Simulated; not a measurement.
Data sheet: NbSi$_{2}$ (DFT)

NbSi2:
```xyz
9
Lattice="4.8129 0.0000 0.0000 -2.4065 4.1681 0.0000 0.0000 0.0000 6.6125" Properties=species:S:1:pos:R:3 pbc="T T T"
Nb     2.4065     0.0000     3.3063
Nb     1.2032     2.0841     5.5104
Nb    -1.2032     2.0841     1.1021
Si     0.0000     1.3262     3.3063
Si     3.6644     0.6631     5.5104
Si     1.2580     3.5050     1.1021
Si     2.4065     2.8419     3.3063
Si    -1.2580     3.5050     5.5104
Si     1.1485     0.6631     1.1021
```

Space group P6_222 (No. 180); conventional cell a = b = 4.813 Å, c = 6.613 Å, α = β = 90.00°, γ = 120.00°.

Method: plane-wave PAW PBE. Geometry: relaxed at this level of theory. Other levels are named where they apply.

**Cell and energy**

```yaml
volume_per_atom: 14.74 Å³
density: 5.60 g/cm³
Formation energy from the elements (no fitted shifts): -0.56 eV/atom
```

**Electronic structure**

```yaml
electronic_character: metallic (no gap)
Density of states at the Fermi level: 0.39 states/eV per atom (mean over ±0.08 eV)
Gap with spin–orbit coupling: none (metallic)
```

**Mechanics**

```yaml
Bulk modulus (Birch–Murnaghan fit): 173 GPa
Pressure derivative B′: 4.4
Elastic constants (relaxed ions, GPa): C11 = 347, C12 = 67.0, C13 = 80.0, C33 = 435, C44 = 133
mechanical_stability: stable (all eigenvalues of C positive)
hill_bulk_and_shear_moduli: 175 and 141 GPa
Young's modulus: 333 GPa
Poisson's ratio: 0.18
debye_temperature_from_the_elastic_constants: 671 K
```

**Phonons**

```yaml
highest_zone_centre_frequency: 11.64 THz
zone_centre_stability: no imaginary mode at Γ
```

**Charges**

```yaml
bader_charges: Nb +0.81, Si -0.41 e
```

Measured values beside these (the calculation is for a static lattice, so differences also hold thermal and zero-point effects unless the basis says static lattice):

| quantity | measured | PBE | basis and source |
|---|---|---|---|
| C44 (GPa) | 145 | 133 | room temperature; as given in Elastic properties of C40 NbSi2, Phil. Mag. B, doi 10.1080/13642819508239040 |
| ΔH_f (eV/atom) | -0.56 | -0.56 | room temperature; 298 K; as given in Amanda Wang, Ryan Kingsbury, Matthew McDermott et al., Scientific Reports (2021), doi:10.1038/s41598-021-94550-5 |

Symmetry was held in the PBE relaxation. The run is not spin-polarised. As this level gives no gap, shear constants depend on the k-mesh and smearing (Fermi–Dirac, 0.1 eV here). As this level gives no gap, phonon frequencies hold no LO–TO term and depend on the k-mesh and smearing (Fermi–Dirac, 0.1 eV here). On the denser mesh and wider smearing of the elastic run this cell carries a stress of 0.3 GPa. The references are the lowest solids computed at this level, not always the standard phases. Scalar-relativistic: spin–orbit coupling is off unless named, which matters more the heavier the elements.

Potentials: the later of the program's two PAW sets.
